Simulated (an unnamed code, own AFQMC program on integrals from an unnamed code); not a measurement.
# AlC (quartet): AFQMC on the coupled-cluster ladder at distance Al1–C2 = 2.372 Å, cc-pVDZ, part 2 of 2

unnamed code, Gaussian basis, and an in-house AFQMC program on its integrals; all values are calculated; cc-pVDZ, frozen cores.

### 12 CCSDT(Q) on UHF

in.yaml reads:

```yaml
crystal:
  periodic: [false, false, false]
  atoms:
    - {symbol: Al, position_ang: [0.000000, 0.000000, 0.000000]}
    - {symbol: C, position_ang: [0.000000, 0.000000, 2.372000]}
basis:
  gaussian: {orbitals: cc-pVDZ}
magnetization: {spin_polarized: true, initial_magnetization: 3}
correlation: {method: ccsdt_q, electrons: outside_noble_gas}
```

Command:

```console
dft run in.yaml --threads 1 --pin off --events-out ev --progress --plain --max-ram 16896MiB --backend cuda --devices 0, --max-vram 18GiB
```

Log:

```text
Functional definition: HF
  name "HF"
  cite "Fock, Z. Phys. 61, 126 (1930) doi:10.1007/BF01340294"
  parent pbe
  exchange = exact_x
  correlation = 0
577 factors; integrals over basis functions are off by at most 1.0e-7 eV
mean field evaluation 1: about -7607.8714 eV, gradient 9.8e0 eV
mean field evaluation 2: about -7607.8727 eV, gradient 9.8e0 eV
mean field evaluation 4: about -7609.0522 eV, gradient 1.6e0 eV
mean field evaluation 8: about -7609.1593 eV, gradient 1.0e-1 eV
mean field evaluation 16: about -7609.1223 eV, gradient 8.3e-1 eV
mean field evaluation 32: about -7608.0925 eV, gradient 8.5e0 eV
mean field evaluation 64: about -7608.0925 eV, gradient 8.5e0 eV
mean field evaluation 96: about -7606.2546 eV, gradient 4.8e0 eV
mean field evaluation 128: about -7600.9159 eV, gradient 6.1e0 eV
mean field evaluation 160: about -7606.6188 eV, gradient 2.8e0 eV
mean field evaluation 192: about -7607.6736 eV, gradient 1.6e0 eV
mean field evaluation 224: about -7606.7191 eV, gradient 8.5e-2 eV
mean field evaluation 256: about -7605.8272 eV, gradient 2.3e-2 eV
mean field evaluation 288: about -7604.1198 eV, gradient 3.6e-2 eV
mean field evaluation 320: about -7606.7281 eV, gradient 9.9e-2 eV
mean field evaluation 352: about -7606.7274 eV, gradient 2.7e-4 eV
mean field -7609.15969678 eV, -279.6314611832 hartree, gradient 1.6e-6 eV, S^2 3.760054; 10 other end points of the search recorded, 0 dependent functions left out
determinant -7609.15969678 eV, -279.6314611832 hartree, with singles and doubles -7612.89691465 eV, -279.7688014064 hartree
determinant -7606.75236827 eV, -279.5429934921 hartree, with singles and doubles -7610.24382085 eV, -279.6713020078 hartree
determinant -7606.72743558 eV, -279.5420772326 hartree, with singles and doubles -7610.33119678 eV, -279.6745130137 hartree
determinant -7606.71989961 eV, -279.5418002907 hartree, with singles and doubles -7610.37069891 eV, -279.6759646906 hartree
determinant -7606.70501136 eV, -279.5412531576 hartree, with singles and doubles -7610.38513883 eV, -279.6764953476 hartree
determinant -7605.82724112 eV, -279.5089956964 hartree, with singles and doubles -7609.90758882 eV, -279.6589457083 hartree
6 core orbitals not correlated: weight in the atoms' cores, before any rotation towards them, 1.000 or more for the frozen orbitals, at most 0.000 for the correlated occupied ones
reference -7609.15969678 eV, -279.6314611832 hartree; 5, 2 occupied and 21, 24 virtual orbitals, 577 factors
second order -2.85403249 eV of doubles, -0.00000000 eV of singles
cycle   1  -3.41481459 eV  change   -5.6e-1 eV  update   8.9e-2
cycle   2  -3.71985020 eV  change   -3.1e-1 eV  update   4.7e-2
cycle   3  -3.85785794 eV  change   -1.4e-1 eV  update   3.5e-2
cycle   4  -3.88324928 eV  change   -2.5e-2 eV  update   1.8e-2
cycle   5  -3.89942334 eV  change   -1.6e-2 eV  update   1.2e-2
cycle   6  -3.91223924 eV  change   -1.3e-2 eV  update   6.8e-3
cycle   7  -3.91270477 eV  change   -4.7e-4 eV  update   2.9e-3
cycle   8  -3.91454919 eV  change   -1.8e-3 eV  update   1.8e-3
cycle   9  -3.91558089 eV  change   -1.0e-3 eV  update   8.9e-4
cycle  10  -3.91467383 eV  change    9.1e-4 eV  update   4.3e-4
cycle  11  -3.91491507 eV  change   -2.4e-4 eV  update   2.3e-4
cycle  12  -3.91506211 eV  change   -1.5e-4 eV  update   1.1e-4
cycle  13  -3.91517885 eV  change   -1.2e-4 eV  update   5.7e-5
cycle  14  -3.91522612 eV  change   -4.7e-5 eV  update   2.9e-5
cycle  15  -3.91520650 eV  change    2.0e-5 eV  update   1.5e-5
cycle  16  -3.91519492 eV  change    1.2e-5 eV  update   6.7e-6
cycle  17  -3.91519206 eV  change    2.9e-6 eV  update   3.3e-6
cycle  18  -3.91519329 eV  change   -1.2e-6 eV  update   1.9e-6
cycle  19  -3.91519492 eV  change   -1.6e-6 eV  update   1.1e-6
cycle  20  -3.91519576 eV  change   -8.4e-7 eV  update   6.6e-7
perturbative correction -0.01309240 eV, -0.0004811369 hartree
Total energy: -7613.08798494 eV, -279.7758231103 hartree
```

Run time: 2.5 s. Hardware: 1 × NVIDIA H100 80GB HBM3 with 1 thread of AMD EPYC 7R13 (Zen 3), shared host; peak host memory 1.5 GiB.

From the report: ⟨S²⟩ of the determinant 3.760 (pure quartet: 3.75); correlation -3.9283 eV; T1 0.049; largest double amplitude 0.08.

### 13 CCSDTQ on UHF

in.yaml, as its differences from that of step 12:

```diff
@@ -8,2 +8,2 @@
 magnetization: {spin_polarized: true, initial_magnetization: 3}
-correlation: {method: ccsdt_q, electrons: outside_noble_gas}
+correlation: {method: ccsdtq, electrons: outside_noble_gas}
```

Same command.

Log:

```text
Functional definition: HF
  name "HF"
  cite "Fock, Z. Phys. 61, 126 (1930) doi:10.1007/BF01340294"
  parent pbe
  exchange = exact_x
  correlation = 0
577 factors; integrals over basis functions are off by at most 1.0e-7 eV
mean field evaluation 1: about -7607.8714 eV, gradient 9.8e0 eV
mean field evaluation 2: about -7607.8727 eV, gradient 9.8e0 eV
mean field evaluation 4: about -7609.0522 eV, gradient 1.6e0 eV
mean field evaluation 8: about -7609.1593 eV, gradient 1.0e-1 eV
mean field evaluation 16: about -7609.1223 eV, gradient 8.3e-1 eV
mean field evaluation 32: about -7608.0925 eV, gradient 8.5e0 eV
mean field evaluation 64: about -7608.0925 eV, gradient 8.5e0 eV
mean field evaluation 96: about -7606.2546 eV, gradient 4.8e0 eV
mean field evaluation 128: about -7600.9159 eV, gradient 6.1e0 eV
mean field evaluation 160: about -7606.6188 eV, gradient 2.8e0 eV
mean field evaluation 192: about -7607.6736 eV, gradient 1.6e0 eV
mean field evaluation 224: about -7606.7191 eV, gradient 8.5e-2 eV
mean field evaluation 256: about -7605.8272 eV, gradient 2.3e-2 eV
mean field evaluation 288: about -7604.1198 eV, gradient 3.6e-2 eV
mean field evaluation 320: about -7606.7281 eV, gradient 9.9e-2 eV
mean field evaluation 352: about -7606.7274 eV, gradient 2.7e-4 eV
mean field -7609.15969678 eV, -279.6314611832 hartree, gradient 1.6e-6 eV, S^2 3.760054; 10 other end points of the search recorded, 0 dependent functions left out
determinant -7609.15969678 eV, -279.6314611832 hartree, with singles and doubles -7612.89691465 eV, -279.7688014064 hartree
determinant -7606.75236827 eV, -279.5429934921 hartree, with singles and doubles -7610.24382085 eV, -279.6713020078 hartree
determinant -7606.72743558 eV, -279.5420772326 hartree, with singles and doubles -7610.33119678 eV, -279.6745130137 hartree
determinant -7606.71989961 eV, -279.5418002907 hartree, with singles and doubles -7610.37069891 eV, -279.6759646906 hartree
determinant -7606.70501136 eV, -279.5412531576 hartree, with singles and doubles -7610.38513883 eV, -279.6764953476 hartree
determinant -7605.82724112 eV, -279.5089956964 hartree, with singles and doubles -7609.90758882 eV, -279.6589457083 hartree
6 core orbitals not correlated: weight in the atoms' cores, before any rotation towards them, 1.000 or more for the frozen orbitals, at most 0.000 for the correlated occupied ones
reference -7609.15969678 eV, -279.6314611832 hartree; 5, 2 occupied and 21, 24 virtual orbitals, 577 factors
second order -2.85403249 eV of doubles, -0.00000000 eV of singles
cycle   1  -3.41481459 eV  change   -5.6e-1 eV  update   8.9e-2
cycle   2  -3.72389327 eV  change   -3.1e-1 eV  update   4.8e-2
cycle   3  -3.86108860 eV  change   -1.4e-1 eV  update   3.6e-2
cycle   4  -3.88912596 eV  change   -2.8e-2 eV  update   1.9e-2
cycle   5  -3.90888043 eV  change   -2.0e-2 eV  update   1.5e-2
cycle   6  -3.92591073 eV  change   -1.7e-2 eV  update   1.0e-2
cycle   7  -3.92388783 eV  change    2.0e-3 eV  update   6.6e-3
cycle   8  -3.92470859 eV  change   -8.2e-4 eV  update   5.5e-3
cycle   9  -3.92684142 eV  change   -2.1e-3 eV  update   2.9e-3
cycle  10  -3.92584591 eV  change    1.0e-3 eV  update   2.2e-3
cycle  11  -3.92607462 eV  change   -2.3e-4 eV  update   1.7e-3
cycle  12  -3.92609207 eV  change   -1.7e-5 eV  update   5.2e-4
cycle  13  -3.92616645 eV  change   -7.4e-5 eV  update   1.9e-4
cycle  14  -3.92622821 eV  change   -6.2e-5 eV  update   2.6e-4
cycle  15  -3.92630209 eV  change   -7.4e-5 eV  update   9.6e-5
cycle  16  -3.92629966 eV  change    2.4e-6 eV  update   2.9e-5
cycle  17  -3.92629294 eV  change    6.7e-6 eV  update   2.1e-5
cycle  18  -3.92628604 eV  change    6.9e-6 eV  update   1.0e-5
cycle  19  -3.92628513 eV  change    9.1e-7 eV  update   1.1e-5
cycle  20  -3.92628739 eV  change   -2.3e-6 eV  update   3.1e-6
cycle  21  -3.92628917 eV  change   -1.8e-6 eV  update   2.8e-6
cycle   1  -3.92628947 eV  update   1.0e-6
cycle   2  -3.92628937 eV  change    1.0e-7 eV  update   8.6e-7
Total energy: -7613.08598616 eV, -279.7757496562 hartree
```

Run time: 12 s. Hardware: 1 × NVIDIA H100 80GB HBM3 with 1 thread of AMD EPYC 7R13 (Zen 3), shared host; peak host memory 1.5 GiB.

From the report: ⟨S²⟩ of the determinant 3.760 (pure quartet: 3.75); correlation -3.9263 eV; T1 0.049; largest double amplitude 0.08.

### 14 Free-projection AFQMC, first-order trial on UHF (settings varied)

It reads the integrals that the CCSD(T) run on this determinant wrote.

Command:

```console
afqmc ham --method free --trial mp1 --walkers 100 --time-step 0.05 --max-blocks 120 --target-error 0.00064 --factor-cut 1e-05 --seed 7633 --times 0.0,0.4,0.8,1.6,2.4 --taylor-order 8
```

Log:

```text
orbitals 26  electrons 5 2  factors 172 of 315
reference energy -279.63146060 Eh
CCSD correlation -0.13738544 Eh in 13 cycles, weight of the determinant in the CISD state 0.8673
repeat  energy at the last time / Eh  error
    10  -279.773880  0.001066
    20  -279.773856  0.000666
    30  -279.773182  0.000589
time / (1/Eh)  energy / Eh  error  mean overlap
  0.00  -279.769632  0.000276  1.0879
  0.40  -279.771566  0.000269  1.0936
  0.80  -279.772603  0.000345  1.1003
  1.60  -279.773150  0.000467  1.1156
  2.40  -279.773105  0.000571  1.1429
energy -279.773105 +/- 0.000571 Eh
```

Energy -7613.0140 ± 0.0155 eV. Caveats: remainder of the start not in the error.

### 15 AFQMC on the ladder

The full CI on restricted orbitals is not used as the yardstick for these unrestricted rows.

On the UHF determinant, counted from CCSDTQ (a yardstick, not exact):

| level | energy (eV) | from CCSDTQ (kcal/mol) | statistical error (kcal/mol) |
| --- | --- | --- | --- |
| HF | -7609.1597 | +90.54 |  |
| MP2 | -7612.0137 | +24.73 |  |
| CCSD | -7612.8981 | +4.33 |  |
| CCSD(T) | -7613.0284 | +1.33 |  |
| CCSDT(Q) | -7613.0880 | -0.05 |  |
| CCSDTQ | -7613.0860 | 0.00 |  |
| Free-projection AFQMC, first-order trial, step 0.05, 100 walkers | -7613.0140 | +1.66 | 0.36 |

The functionals' totals stand on their own zeros and serve differences with other points: PBE -7622.660 eV; r2SCAN -7626.378 eV; PBE0 -7623.304 eV; B3LYP -7628.331 eV; wB97M-V -7627.124 eV; B2PLYP -7623.452 eV.

### 16 What came out

The summary covers parts 1 to 2.

| quantity | value |
| --- | --- |
| CCSD(T) on UHF from CCSDTQ | +1.33 kcal/mol |

